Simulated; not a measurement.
# CHSi (quartet): from Hartree-Fock to the top rungs at scale of all distances = 2.409, 6-31G, part 2 of 2

Gaussian basis; 6-31G, core rule «outside noble gas», up to 6 orbitals frozen.

### Step 11. CASSCF and MRCISD+Q, 9 electrons in 9 orbitals

File in.yaml:

```yaml
crystal:
  periodic: [false, false, false]
  atoms:
    - {symbol: Si, position_ang: [0.000000, 0.078420, 1.486914]}
    - {symbol: C, position_ang: [0.000000, -0.305998, -3.055947]}
    - {symbol: H, position_ang: [0.000000, 1.461177, -5.016818]}
basis:
  gaussian: {orbitals: 6-31G}
magnetization: {spin_polarized: false, initial_magnetization: 3}
correlation: {method: fic_mrcisd_q, electrons: outside_noble_gas, active_space: {window: {electrons: 9, orbitals: 9}, shells: [{species: C, l: s, shell: 2}, {species: C, l: p, shell: 2}, {species: H, l: s, shell: 1}, {species: Si, l: s, shell: 3}, {species: Si, l: p, shell: 3}]}}
```

On the command line:

```console
$ dft run in.yaml --threads 1 --pin off --events-out ev --progress --plain --max-ram 2393MiB
```

The log of the run, cut to the lines that bear on the results:

```text
Functional definition: HF
  name "HF"
  cite "Fock, Z. Phys. 61, 126 (1930) doi:10.1007/BF01340294"
  parent pbe
[...]
481 factors; integrals over basis functions are off by at most 9.7e-8 eV
[...]
mean field -8896.63969584 eV, -326.9454784633 hartree, gradient 2.4e-6 eV, S^2 3.750000; 17 other end points of the search recorded, 0 dependent functions left out
reference -8896.63969584 eV, -326.9454784633 hartree; 12, 9 occupied and 12, 15 virtual orbitals, 481 factors
state -8899.23043330 eV, -327.0406863088 hartree
contracted CI cycle   1: correlation 0.00000000 eV, 0.0000000000 hartree, residual 6.03e0 eV
contracted CI cycle   2: correlation -0.81694155 eV, -0.0300220484 hartree, residual 7.72e-1 eV
contracted CI cycle   3: correlation -0.83126931 eV, -0.0305485838 hartree, residual 1.84e-1 eV
contracted CI cycle   4: correlation -0.83202148 eV, -0.0305762253 hartree, residual 3.70e-2 eV
contracted CI cycle   5: correlation -0.83205451 eV, -0.0305774391 hartree, residual 7.12e-3 eV
contracted CI cycle   6: correlation -0.83205555 eV, -0.0305774776 hartree, residual 1.82e-3 eV
contracted CI cycle   7: correlation -0.83205562 eV, -0.0305774801 hartree, residual 3.79e-4 eV
state -8899.23043330 eV, -327.0406863088 hartree; corrected -8900.08021047 eV, -327.0719150438 hartree
Total energy: -8900.08021047 eV, -327.0719150438 hartree
Checks for a lower state left out: starts, orbital_swaps
```

It took 5.5 s on 1 thread of Arm Neoverse V1, shared host; peak memory 0.31 GiB.

From the report: 3,528 determinants; active occupations 1.96, 1.95, 1.33, 1.00, 1.00, 1.00, 0.67, 0.05, 0.04.

### Step 12. CASSCF and NEVPT2, 9 electrons in 9 orbitals

File in.yaml:

```yaml
crystal:
  periodic: [false, false, false]
  atoms:
    - {symbol: Si, position_ang: [0.000000, 0.078420, 1.486914]}
    - {symbol: C, position_ang: [0.000000, -0.305998, -3.055947]}
    - {symbol: H, position_ang: [0.000000, 1.461177, -5.016818]}
basis:
  gaussian: {orbitals: 6-31G}
magnetization: {spin_polarized: false, initial_magnetization: 3}
correlation: {method: sc_nevpt2, electrons: outside_noble_gas, active_space: {window: {electrons: 9, orbitals: 9}, shells: [{species: C, l: s, shell: 2}, {species: C, l: p, shell: 2}, {species: H, l: s, shell: 1}, {species: Si, l: s, shell: 3}, {species: Si, l: p, shell: 3}]}}
```

Same command.

The log of the run, cut to the lines that bear on the results:

```text
Functional definition: HF
  name "HF"
  cite "Fock, Z. Phys. 61, 126 (1930) doi:10.1007/BF01340294"
  parent pbe
[...]
481 factors; integrals over basis functions are off by at most 9.7e-8 eV
[...]
mean field -8896.63969584 eV, -326.9454784633 hartree, gradient 2.4e-6 eV, S^2 3.750000; 17 other end points of the search recorded, 0 dependent functions left out
reference -8896.63969584 eV, -326.9454784633 hartree; 12, 9 occupied and 12, 15 virtual orbitals, 481 factors
state -8899.23043330 eV, -327.0406863088 hartree
state -8899.23043330 eV, -327.0406863088 hartree; corrected -8899.75510985 eV, -327.0599678164 hartree
Total energy: -8899.75510985 eV, -327.0599678164 hartree
Checks for a lower state left out: starts, orbital_swaps
```

Wall time 4.1 s (1 thread of Arm Neoverse V1, shared host).

From the report: 3,528 determinants; active occupations 1.96, 1.95, 1.33, 1.00, 1.00, 1.00, 0.67, 0.05, 0.04.

### Step 13. Full CI

File in.yaml:

```yaml
crystal:
  periodic: [false, false, false]
  atoms:
    - {symbol: Si, position_ang: [0.000000, 0.078420, 1.486914]}
    - {symbol: C, position_ang: [0.000000, -0.305998, -3.055947]}
    - {symbol: H, position_ang: [0.000000, 1.461177, -5.016818]}
basis:
  gaussian: {orbitals: 6-31G}
magnetization: {spin_polarized: false, initial_magnetization: 3}
correlation: {method: fci, electrons: outside_noble_gas}
```

Launched as before.

The log of the run:

```text
Functional definition: HF
  name "HF"
  cite "Fock, Z. Phys. 61, 126 (1930) doi:10.1007/BF01340294"
  parent pbe
  exchange = exact_x
  correlation = 0
481 factors; integrals over basis functions are off by at most 9.7e-8 eV
mean field evaluation 1: about -8890.0938 eV, gradient 1.4e1 eV
mean field evaluation 2: about -8890.0936 eV, gradient 1.4e1 eV
mean field evaluation 4: about -8888.1643 eV, gradient 1.9e1 eV
mean field evaluation 8: about -8895.0219 eV, gradient 8.4e0 eV
mean field evaluation 16: about -8896.6329 eV, gradient 1.3e-1 eV
mean field evaluation 32: about -8896.6397 eV, gradient 2.6e-8 eV
mean field evaluation 64: about -8896.4876 eV, gradient 7.0e-1 eV
mean field evaluation 96: about -8896.6185 eV, gradient 1.8e-1 eV
mean field evaluation 128: about -8896.6369 eV, gradient 1.2e-1 eV
mean field evaluation 160: about -8896.5434 eV, gradient 4.6e-1 eV
mean field evaluation 192: about -8895.8263 eV, gradient 3.4e-1 eV
mean field evaluation 224: about -8896.5928 eV, gradient 1.9e-1 eV
mean field evaluation 256: about -8895.7019 eV, gradient 5.9e0 eV
mean field evaluation 288: about -8896.5365 eV, gradient 3.9e-1 eV
mean field evaluation 320: about -8892.9779 eV, gradient 3.7e0 eV
mean field -8896.63969584 eV, -326.9454784633 hartree, gradient 5.3e-8 eV, S^2 3.750000; 17 other end points of the search recorded, 0 dependent functions left out
mean field evaluation 352: about -8897.7250 eV, gradient 2.9e-4 eV
determinant -8896.63969584 eV, -326.9454784633 hartree, with singles and doubles -8898.80758781 eV, -327.0251470238 hartree
determinant -8896.61661155 eV, -326.9446301310 hartree, with singles and doubles -8898.78233067 eV, -327.0242188406 hartree
determinant -8896.48762387 eV, -326.9398899213 hartree, with singles and doubles -8898.65119013 eV, -327.0193995148 hartree
determinant -8893.52326153 eV, -326.8309516145 hartree, with singles and doubles -8898.40416616 eV, -327.0103215515 hartree
determinant -8896.63969584 eV, -326.9454784633 hartree, with no singles and doubles
determinant -8896.61661155 eV, -326.9446301310 hartree, with singles and doubles -8898.78892734 eV, -327.0244612639 hartree
determinant -8896.48762387 eV, -326.9398899213 hartree, with no singles and doubles
determinant -8893.52326153 eV, -326.8309516145 hartree, with singles and doubles -8899.87238153 eV, -327.0642774711 hartree
mean field evaluation 384: about -8893.5233 eV, gradient 1.6e-3 eV
unrestricted determinant -8897.72590031 eV, -326.9853957413 hartree, S^2 4.7517
6 core orbitals not correlated: weight in the atoms' cores, before any rotation towards them, 1.000 or more for the frozen orbitals, at most 0.000 for the correlated occupied ones
reference -8896.63969584 eV, -326.9454784633 hartree; 6, 3 occupied and 12, 15 virtual orbitals, 481 factors
```

Run time: 16 min. Hardware: 1 thread of Arm Neoverse V1, shared host.

The run was cut at its time limit; it gives no energy for the table.

### Step 14. Natural occupations

Natural occupations of the CASSCF valence state about the gap (report; correlated orbitals 1 to 9): 1.961, 1.954, 1.328, 1.001, 1.000, 0.999, 0.672, 0.045, 0.039. The count of effectively unpaired electrons, Σ n²(2 − n)², is 4.62; a single determinant of this spin has 3.

### Step 15. The ladder

The yardstick is UCCSDT(Q), where the cluster series has nearly closed. Rows without a time come out of other runs: HF, MP2 and CCSD of CCSD(T), CCSDT of CCSDT(Q), CASSCF and MRCISD of the multireference runs. The times of RCCSD(T), UCCSD(T) include forces.

Differences are taken before rounding.

```tsv
method	energy from the lowest RHF (kcal/mol)	from UCCSDT(Q) (kcal/mol)	time
UHF	-37.89	+41.52	
RMP2	-38.10	+41.31	
UMP2	-62.20	+17.21	
CISD	-45.84	+33.57	2.1 s
RCCSD	-76.62	+2.79	
UCCSD	-77.74	+1.67	
RCCSD(T)	-79.27	+0.14	11 s
UCCSD(T)	-78.44	+0.97	21 s
BCCD(T)	-78.44	+0.97	7.5 s
RCCSDT	-79.32	+0.09	
UCCSDT	-79.34	+0.07	
RCCSDT(Q)	-79.46	-0.05	20 s
UCCSDT(Q)	-79.41	0	31 s
CASSCF pair	-39.50	+39.91	
NEVPT2 pair	-63.79	+15.62	2.6 s
CASSCF valence	-59.75	+19.66	
NEVPT2 valence	-71.85	+7.57	4.1 s
MRCISD valence	-78.93	+0.48	
MRCISD+Q valence	-79.34	+0.07	5.5 s
```

Among the levels timed on like hardware and quicker than the yardstick, those that no quicker one beats, quickest first: CISD (2.1 s, +33.57 kcal/mol); NEVPT2 pair (2.6 s, +15.62 kcal/mol); NEVPT2 valence (4.1 s, +7.57 kcal/mol); MRCISD+Q valence (5.5 s, +0.07 kcal/mol); RCCSDT(Q) (20 s, -0.05 kcal/mol).

Not comparable, so not listed: CASSCF and MRCISD+Q, 5 electrons in 5 orbitals (they don't share determinant, frozen orbitals or solution with the rows shown, or repeat one).

Left out of the table: RHF (another determinant or state than the rows shown).

The program flags RCCSD(T), BCCD(T), RCCSDT(Q) as in doubt (see the logs), so those rows may rest on another solution; read them beside their warnings.

### Step 16. Summary of results

This closing draws on all 2 parts.

```
                         quantity                                                                                     value
   UCCSDT(Q) below the RHF energy                                                                                -3.4436 eV
              RMP2 from UCCSDT(Q)                                                                           +41.31 kcal/mol
              UMP2 from UCCSDT(Q)                                                                           +17.21 kcal/mol
             RCCSD from UCCSDT(Q)                                                                            +2.79 kcal/mol
          RCCSD(T) from UCCSDT(Q)                                                                            +0.14 kcal/mol
          UCCSD(T) from UCCSDT(Q)                                                                            +0.97 kcal/mol
         RCCSDT(Q) from UCCSDT(Q)                                                                            -0.05 kcal/mol
       NEVPT2 pair from UCCSDT(Q)                                                                           +15.62 kcal/mol
    NEVPT2 valence from UCCSDT(Q)                                                                            +7.57 kcal/mol
  MRCISD+Q valence from UCCSDT(Q)                                                                            +0.07 kcal/mol
levels within 1 kcal/mol (43 meV)  RCCSD(T), UCCSD(T), BCCD(T), RCCSDT, UCCSDT, RCCSDT(Q), MRCISD valence, MRCISD+Q valence
                    T1 diagnostic                                                                                     0.115
   effectively unpaired electrons                                                                                      4.62
```

**Reading.** RCCSD(T) lands +0.14 kcal/mol from the yardstick (0.2 % of the correlation energy). CCSD(T) misses by +0.14 kcal/mol on the restricted determinant and by +0.97 kcal/mol on the unrestricted one; the two need not hold the same state or core. The occupations show strong static correlation (4.6 unpaired electrons where one determinant has 3). Of the multireference levels listed MRCISD+Q valence comes nearest in total energy (+0.07 kcal/mol), which doesn't show that its space is the better one. Coupled cluster took another determinant than the lowest Hartree-Fock one. These misses are within one basis, not against nature; the frozen cores of restricted and unrestricted runs differ, which can shift their rows.

RCCSDT(Q) reaches 0.05 kcal/mol from the reference in 20 s, where UCCSDT(Q) took 31 s; the quickest level in the cost chart, CISD, takes 2.1 s and misses by 33.57 kcal/mol.
